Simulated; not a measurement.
Na$_{2}$S (anti-fluorite, Fm-3m), r²SCAN (plane waves, PAW), all energies at zero smearing, with the estimated change up to a 700 eV cutoff added, with one set of potentials and settings (totals compare only within such a set). Cell of 3 atoms (2 Na, 1 S): -3886.867 eV.

```tsv
element	reference phase	E (eV/atom)
Na	C2/m, 3 atoms in the cell	-1488.6146
S	P2/c, 32 atoms in the cell	-905.8156
```

Formation energy per atom, worked out: (-3886.867 − 2×(-1488.6146) − 1×(-905.8156))/3 = -1.274 eV/atom (-123 kJ per mol of atoms), at 0 K, without zero-point energy or fitted corrections.

Measured, for comparison: ΔH_f (eV/atom) -1.26 [room temperature; 298 K; as given in Yubo Zhang, Daniil A. Kitchaev, Julia Yang et al., npj Computational Materials (2018), doi:10.1038/s41524-018-0065-z] against -1.27. The calculation is for a static lattice.

The cell was relaxed with r²SCAN under the symmetry of its start. The references are the lowest solids computed at this level, not always the standard phases.

Potentials: the later of the program's two PAW sets.
